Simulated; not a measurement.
A calculation on bcc Cs returned lattice constant a 6.247 Å, bulk modulus 1.92 GPa, cohesive energy 0.69 eV/atom.

For reference: lattice constant a 6.039 Å (measured, low-temperature or extrapolated to 0 K; zero-point anharmonic expansion removed; as tabulated in Csonka et al. (2009), arXiv:0903.4037); bulk modulus 2.11 GPa (measured, corrected for temperature and zero-point phonon effects, our sources range from 2.11 to 2.35; as tabulated in Levämäki et al. (2014), arXiv:1402.3671); cohesive energy 0.81 eV/atom (measured, static lattice: zero-point vibration energy added; as tabulated in Mejia-Rodriguez and Trickey (2018), arXiv:1807.09216).

### Question
Which level of theory produced these numbers?
(A) HSE06
(B) RPBE
(C) rVV10
(D) PBE

### Answer
A, HSE06

The others give: rVV10 5.852 Å, 2.46 GPa, 0.86 eV/atom; RPBE 6.410 Å, 1.65 GPa, 0.64 eV/atom; PBE 6.162 Å, 1.96 GPa, 0.71 eV/atom.

Unless a cell is named, each level is at its own relaxed cell (HSE06 121.87, PBE 116.96, RPBE 131.68, rVV10 100.19 Å³/atom).

Caveats: RPBE's cell volume is over a tenth larger than the measured one; the phase is the same bcc, and the functional itself binds Cs too weakly. The program's density-functional and Hartree–Fock values are scalar-relativistic unless marked +SOC, with PAW data made under PBE.
